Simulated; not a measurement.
# C2H6Mg: one molecule under many settings, part 2 of 2

Gaussian basis; the settings change from run to run. Earlier steps stand in the parts before.

### Step 7. BLYP/6-31G

Options: D3(BJ) dispersion, high accuracy.

The input, in.yaml:

```yaml
crystal:
  periodic: [false, false, false]
  atoms:
    - {symbol: C, position_ang: [-0.521717, 0.678947, -0.803704]}
    - {symbol: C, position_ang: [0.518218, -0.303684, -0.259201]}
    - {symbol: Mg, position_ang: [0.318958, -0.852608, 1.757619]}
    - {symbol: H, position_ang: [-1.539925, 0.284025, -0.728059]}
    - {symbol: H, position_ang: [-0.359905, 0.923769, -1.860629]}
    - {symbol: H, position_ang: [-0.514635, 1.628864, -0.259601]}
    - {symbol: H, position_ang: [1.524436, 0.112280, -0.401133]}
    - {symbol: H, position_ang: [0.508315, -1.219791, -0.864400]}
    - {symbol: H, position_ang: [0.154855, -1.298303, 3.402107]}
basis:
  gaussian: {orbitals: 6-31G}
hamiltonian: {xc: {name: BLYP}, dispersion: d3bj}
accuracy: high
output: {forces: true}
```

Started as:

```sh
$ dft run in.yaml --threads 2 --pin off --events-out ev --progress --plain --max-ram 22528MiB --backend cpu
```

What it wrote:

```text
Functional definition: BLYP
  name "BLYP"
  cite "Becke, Phys. Rev. A 38, 3098 (1988) doi:10.1103/PhysRevA.38.3098"
  cite "Lee, Yang & Parr, Phys. Rev. B 37, 785 (1988) doi:10.1103/PhysRevB.37.785"
  parameter beta = 0.0042
  parameter a = 0.04918
  parameter b = 0.132
  parameter c = 0.2533
  parameter d = 0.349
  exchange = b88_x(beta = beta)
  correlation = lyp_c(a = a, b = b, c = c, d = d)
1137 factors; integrals over basis functions are off by at most 3.7e-9 eV
mean field evaluation 1: about -7601.7717 eV, gradient 6.4e1 eV
mean field evaluation 2: about -7547.5502 eV, gradient 1.4e2 eV
mean field evaluation 4: about -7612.4749 eV, gradient 1.1e1 eV
mean field evaluation 8: about -7613.0492 eV, gradient 1.0e-1 eV
mean field evaluation 16: about -7613.0493 eV, gradient 8.5e-7 eV
mean field -7613.04925843 eV, -279.7743999371 hartree, gradient 2.0e-8 eV, S^2 0.000000; 0 other end points of the search recorded, 0 dependent functions left out
the calculation of the forces begins
reference -7613.04931524 eV, -279.7744020249 hartree; 15, 15 occupied and 28, 28 virtual orbitals, 1137 factors
Total energy: -7613.34484926 eV, -279.7852626999 hartree
Atom 0 at    -0.521717     0.678947    -0.803704 Å, force    -0.265833     0.202148     0.001327 eV/Å
Atom 1 at     0.518218    -0.303684    -0.259201 Å, force     0.202482    -0.211877     0.166015 eV/Å
Atom 2 at     0.318958    -0.852608     1.757619 Å, force    -0.006573     0.014003    -0.026135 eV/Å
Atom 3 at    -1.539925     0.284025    -0.728059 Å, force    -0.351106    -0.147656     0.016400 eV/Å
Atom 4 at    -0.359905     0.923769    -1.860629 Å, force     0.080580     0.073943    -0.388998 eV/Å
Atom 5 at    -0.514635     1.628864    -0.259601 Å, force     0.015950     0.333525     0.183959 eV/Å
Atom 6 at     1.524436     0.112280    -0.401133 Å, force     0.368398     0.152258    -0.010600 eV/Å
Atom 7 at     0.508315    -1.219791    -0.864400 Å, force    -0.016428    -0.352443    -0.186071 eV/Å
Atom 8 at     0.154855    -1.298303     3.402107 Å, force    -0.027470    -0.063900     0.244103 eV/Å
Dipole moment:     0.036969     0.028168    -0.162766 e Å
```

Run time: 1.7 s. Hardware: 2 threads of AMD EPYC 7R13, shared host.

Largest force 0.404 eV/Å, dipole 0.81 D.

### Step 8. r2SCANh/def2-SVPD

in.yaml: that of step 7 with these lines changed.

```diff
@@ -13,5 +13,4 @@
 basis:
-  gaussian: {orbitals: 6-31G}
-hamiltonian: {xc: {name: BLYP}, dispersion: d3bj}
-accuracy: high
+  gaussian: {orbitals: def2-SVPD}
+hamiltonian: {xc: {name: r2SCANh}}
 output: {forces: true}
```

The command is unchanged.

What it wrote:

```text
Functional definition: r2SCANh
  name "r2SCANh"
  cite "Bursch, Neugebauer, Ehlert & Grimme, J. Chem. Phys. 156, 134105 (2022) doi:10.1063/5.0086040"
  cite "Furness, Kaplan, Ning, Perdew & Sun, J. Phys. Chem. Lett. 11, 8208 (2020) doi:10.1021/acs.jpclett.0c02405"
  cite "Furness, Kaplan, Ning, Perdew & Sun, J. Phys. Chem. Lett. 11, 9248 (2020) doi:10.1021/acs.jpclett.0c03077"
  parent r2scan
  parameter a = 0.1
  parameter k0 = 0.174
  parameter k1 = 0.065
  parameter a1 = 4.9479
  exchange = (1 - a)*r2scan_x(k0 = k0, k1 = k1, a1 = a1) + a*exact_x
  correlation = r2scan_c
930 factors; their error is unknown
mean field evaluation 1: about -7601.3663 eV, gradient 5.6e1 eV
mean field evaluation 2: about -7588.5569 eV, gradient 8.3e1 eV
mean field evaluation 4: about -7609.6528 eV, gradient 3.7e0 eV
mean field evaluation 8: about -7609.6948 eV, gradient 3.1e-2 eV
mean field evaluation 16: about -7609.6820 eV, gradient 2.5e-5 eV
mean field -7609.68200907 eV, -279.6506558055 hartree, gradient 2.5e-5 eV, S^2 0.000000; 0 other end points of the search recorded, 0 dependent functions left out
the calculation of the forces begins
reference -7609.68202696 eV, -279.6506564629 hartree; 15, 15 occupied and 94, 94 virtual orbitals, 930 factors
Total energy: -7609.68202696 eV, -279.6506564629 hartree
Atom 0 at    -0.521717     0.678947    -0.803704 Å, force     0.090198    -0.080333     0.032835 eV/Å
Atom 1 at     0.518218    -0.303684    -0.259201 Å, force    -0.123336     0.028943     0.188036 eV/Å
Atom 2 at     0.318958    -0.852608     1.757619 Å, force    -0.015313    -0.025125     0.106255 eV/Å
Atom 3 at    -1.539925     0.284025    -0.728059 Å, force    -0.176155    -0.058489     0.006610 eV/Å
Atom 4 at    -0.359905     0.923769    -1.860629 Å, force     0.023600     0.045814    -0.183579 eV/Å
Atom 5 at    -0.514635     1.628864    -0.259601 Å, force    -0.005378     0.165280     0.084528 eV/Å
Atom 6 at     1.524436     0.112280    -0.401133 Å, force     0.196609     0.084944    -0.072053 eV/Å
Atom 7 at     0.508315    -1.219791    -0.864400 Å, force     0.008653    -0.161685    -0.157861 eV/Å
Atom 8 at     0.154855    -1.298303     3.402107 Å, force     0.001123     0.000651    -0.004771 eV/Å
Dipole moment:     0.040053     0.004408    -0.101324 e Å
```

It took 2.3 s on 2 threads of AMD EPYC 7R13, shared host.

Largest force 0.227 eV/Å, dipole 0.52 D.

### Step 9. LC-wPBE/aug-cc-pVDZ

Options: a grid of angular degree 47, a point charge of 1.00 e beside it, the search for lower states set to off.

in.yaml: that of step 8 with these lines changed.

```diff
@@ -13,4 +13,5 @@
 basis:
-  gaussian: {orbitals: def2-SVPD}
-hamiltonian: {xc: {name: r2SCANh}}
+  gaussian: {orbitals: aug-cc-pVDZ, final_grid: {core_spheres: 20, valence_spheres: 16, degree: 47}, point_charges: [{charge: 1.00, position_ang: [4.318, -0.692, -0.362]}]}
+hamiltonian: {xc: {name: LC-wPBE}}
+scf: {lower_state_search: off}
 output: {forces: true}
```

The command is unchanged.

What it wrote:

```text
Functional definition: LC-wPBE
  name "LC-wPBE"
  cite "Vydrov & Scuseria, J. Chem. Phys. 125, 234109 (2006) doi:10.1063/1.2409292"
  cite "Heyd & Scuseria, J. Chem. Phys. 120, 7274 (2004) doi:10.1063/1.1668634"
  cite "Ernzerhof & Perdew, J. Chem. Phys. 109, 3313 (1998) doi:10.1063/1.476928"
  cite "Perdew, Burke & Ernzerhof, Phys. Rev. Lett. 77, 3865 (1996) doi:10.1103/PhysRevLett.77.3865"
  parent pbe
  parameter omega = 0.4/bohr
  exchange = pbe_x_sr(omega) + exact_x_lr(omega)
  correlation = pbe_c
these checks for a lower state are left out or cut short: stability, starts, cluster_reference, orbital_swaps, neighbouring_geometries, increment
1185 factors; their error is unknown
681 factors; integrals over basis functions are off by at most 3.2e-5 eV
mean field evaluation 1: about -7606.7373 eV, gradient 4.6e1 eV
mean field evaluation 2: about -7608.6531 eV, gradient 3.8e1 eV
mean field evaluation 4: about -7612.3705 eV, gradient 9.6e-1 eV
mean field evaluation 8: about -7612.3370 eV, gradient 2.0e-1 eV
mean field evaluation 16: about -7612.3371 eV, gradient 9.1e-5 eV
mean field -7612.33714631 eV, -279.7482302996 hartree, gradient 4.5e-6 eV, S^2 0.000000; 0 other end points of the search recorded, 0 dependent functions left out
the calculation of the forces begins
reference -7612.33714632 eV, -279.7482303000 hartree; 15, 15 occupied and 112, 112 virtual orbitals, 1185 factors
Total energy: -7612.33714632 eV, -279.7482303000 hartree
Atom 0 at    -0.521717     0.678947    -0.803704 Å, force     0.123132     0.137510    -0.031278 eV/Å
Atom 1 at     0.518218    -0.303684    -0.259201 Å, force     0.034786    -0.386686     0.290268 eV/Å
Atom 2 at     0.318958    -0.852608     1.757619 Å, force    -0.587778    -0.005733     0.314875 eV/Å
Atom 3 at    -1.539925     0.284025    -0.728059 Å, force    -0.047328    -0.106998     0.040991 eV/Å
Atom 4 at    -0.359905     0.923769    -1.860629 Å, force     0.009112    -0.016244    -0.065557 eV/Å
Atom 5 at    -0.514635     1.628864    -0.259601 Å, force    -0.002853     0.091685     0.075589 eV/Å
Atom 6 at     1.524436     0.112280    -0.401133 Å, force     0.538595     0.358362    -0.247826 eV/Å
Atom 7 at     0.508315    -1.219791    -0.864400 Å, force    -0.021062    -0.150636    -0.139028 eV/Å
Atom 8 at     0.154855    -1.298303     3.402107 Å, force     0.169887     0.019044    -0.149700 eV/Å
Dipole moment:    -0.350010     0.038194    -0.020561 e Å
Checks for a lower state left out: stability, starts, cluster_reference, orbital_swaps, neighbouring_geometries, increment
```

Run time: 2.4 s. Hardware: 2 threads of AMD EPYC 7R13, shared host.

Largest force 0.693 eV/Å, dipole 1.69 D.

### Step 10. r2SCAN/def2-SVPD

This run has D3(BJ) with three-body dispersion, the search for lower states set to light.

in.yaml: that of step 9 with these lines changed.

```diff
@@ -13,5 +13,5 @@
 basis:
-  gaussian: {orbitals: aug-cc-pVDZ, final_grid: {core_spheres: 20, valence_spheres: 16, degree: 47}, point_charges: [{charge: 1.00, position_ang: [4.318, -0.692, -0.362]}]}
-hamiltonian: {xc: {name: LC-wPBE}}
-scf: {lower_state_search: off}
+  gaussian: {orbitals: def2-SVPD}
+hamiltonian: {xc: {name: r2SCAN}, dispersion: d3bjatm}
+scf: {lower_state_search: light}
 output: {forces: true}
```

Same command.

What it wrote:

```text
Functional definition: r2SCAN
  name "r2SCAN"
  cite "Furness, Kaplan, Ning, Perdew & Sun, J. Phys. Chem. Lett. 11, 8208 (2020) doi:10.1021/acs.jpclett.0c02405"
  cite "Furness, Kaplan, Ning, Perdew & Sun, J. Phys. Chem. Lett. 11, 9248 (2020) doi:10.1021/acs.jpclett.0c03077"
  parent r2scan
  parameter k0 = 0.174
  parameter k1 = 0.065
  parameter a1 = 4.9479
  exchange = r2scan_x(k0 = k0, k1 = k1, a1 = a1)
  correlation = r2scan_c
930 factors; their error is unknown
mean field evaluation 1: about -7599.9738 eV, gradient 6.0e1 eV
mean field evaluation 2: about -7577.7791 eV, gradient 1.0e2 eV
mean field evaluation 4: about -7609.7391 eV, gradient 5.5e0 eV
mean field evaluation 8: about -7609.8456 eV, gradient 3.0e-1 eV
mean field evaluation 16: about -7609.7985 eV, gradient 4.2e-5 eV
mean field -7609.79849024 eV, -279.6549364095 hartree, gradient 3.7e-6 eV, S^2 0.000000; 0 other end points of the search recorded, 0 dependent functions left out
the calculation of the forces begins
reference -7609.79850966 eV, -279.6549371234 hartree; 15, 15 occupied and 94, 94 virtual orbitals, 930 factors
Total energy: -7609.83540804 eV, -279.6562931138 hartree
Atom 0 at    -0.521717     0.678947    -0.803704 Å, force     0.086356    -0.078546     0.036129 eV/Å
Atom 1 at     0.518218    -0.303684    -0.259201 Å, force    -0.128666     0.016813     0.234548 eV/Å
Atom 2 at     0.318958    -0.852608     1.757619 Å, force    -0.014722    -0.028183     0.113714 eV/Å
Atom 3 at    -1.539925     0.284025    -0.728059 Å, force    -0.239402    -0.081367     0.010519 eV/Å
Atom 4 at    -0.359905     0.923769    -1.860629 Å, force     0.033219     0.062758    -0.253261 eV/Å
Atom 5 at    -0.514635     1.628864    -0.259601 Å, force    -0.006174     0.224324     0.116970 eV/Å
Atom 6 at     1.524436     0.112280    -0.401133 Å, force     0.260464     0.108527    -0.082930 eV/Å
Atom 7 at     0.508315    -1.219791    -0.864400 Å, force     0.011130    -0.218561    -0.196728 eV/Å
Atom 8 at     0.154855    -1.298303     3.402107 Å, force    -0.002205    -0.005765     0.021039 eV/Å
Dipole moment:     0.039730     0.005674    -0.104245 e Å
```

It took 2 s on 2 threads of AMD EPYC 7R13, shared host.

Largest force 0.294 eV/Å, dipole 0.54 D.

### Step 11. All runs side by side

| level | charge | multiplicity | geometry | functions | energy (eV) | time |
| --- | --- | --- | --- | --- | --- | --- |
| HSE06/aug-cc-pVDZ | 0 | 1 | relaxed | 127 | -7609.683 | 2 s |
| RPBE/aug-pcseg-2 | 0 | 1 | scaled | 258 | -7616.661 | 3.5 s |
| wPBEh/pcseg-2 | 0 | 1 | relaxed | 163 | -7611.292 | 2 s |
| SVWN5/6-31G | 0 | 1 | relaxed | 43 | -7567.354 | 0.56 s |
| SVWN5/aug-cc-pVDZ | 0 | 1 | relaxed | 127 | -7568.482 | 4.4 s |
| BLYP/6-31G | 0 | 1 | relaxed | 43 | -7613.345 | 1.7 s |
| r2SCANh/def2-SVPD | 0 | 1 | relaxed | 109 | -7609.682 | 2.3 s |
| LC-wPBE/aug-cc-pVDZ | 0 | 1 | relaxed, point charge | 127 | -7612.337 | 2.4 s |
| r2SCAN/def2-SVPD | 0 | 1 | relaxed | 109 | -7609.835 | 2 s |

### Step 12. What came out

What follows sums up all 2 parts.

```
                                         quantity                     value
                                             runs                         9
                                         quickest       SVWN5/6-31G, 0.56 s
                                          slowest  SVWN5/aug-cc-pVDZ, 4.4 s
spread of total energies, same state and geometry                   46.0 eV
                  dipole, same state and geometry            0.52 to 0.84 D
```

**Reading.** Run time spans a factor of 8, from SVWN5/6-31G to SVWN5/aug-cc-pVDZ. The jobs differ in tasks and options as well as level. Total energies at one charge and spin differ by 46 eV between levels, so only differences within one level mean anything. At the PBE0-D4/def2-TZVP geometry and in the same state, runs without warnings or point charges leave forces up to 0.66 eV/Å (SVWN5/aug-cc-pVDZ), against 1.9 eV/Å where the atoms were moved. At that geometry and state the dipole changes by 60 % between the lowest and highest value.
